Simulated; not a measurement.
According to the unnamed program at the r²SCAN level (PAW), RuS2 in the cubic phase (Pa-3; Ru on 4a, S on 8c) relaxes to a = 5.632 Å. Ru has 6 nearest neighbours from 2.36 Å (octahedral); S has 4 nearest neighbours from 2.19 Å (tetrahedral). Its formation energy from the elements is -0.71 eV/atom, with no fitted shifts.

The Kohn–Sham gap is 0.88 eV (indirect). The valence maximum lies on the Γ–X line, 90 % of the way from Γ and the conduction minimum at Γ. HSE06 on the same cell gives 1.74 eV. Gap from r²SCAN with spin–orbit coupling: 0.87 eV. Electrons at the band edge weigh 0.37 mₑ (isotropic). The hole mass is 0.58, 0.97, 2.8 mₑ (principal values).

An equation-of-state fit gives a bulk modulus of 1830 kbar. The relaxed-ion elastic constants in GPa are C11 = 430, C12 = 59.2, C44 = 105. The elastic constants imply a Debye temperature near 620 K. Perturbation theory gives ε∞ = 14.5. Letting the ions move raises it to ε0 = 17.5. Born charges are Ru -3.74, S +1.87 e. The phonon dispersion is stable (no imaginary branch). Without the LO–TO term the highest mode at Γ lies at 430 cm^-1. Bader charges are Ru +0.67, S -0.33 e.

Measured, for comparison: ΔH_f (eV/atom) -0.71 [room temperature; 298 K; as given in Amanda Wang, Ryan Kingsbury, Matthew McDermott et al., Scientific Reports (2021), doi:10.1038/s41598-021-94550-5] against -0.71. The calculation is for a static lattice.

The r²SCAN relaxation kept the symmetry of its start. The run is not spin-polarised. The references are the lowest solids computed at this level, not always the standard phases. Spin–orbit coupling is left out wherever it is not named.

Potentials: the later of the program's two PAW sets.
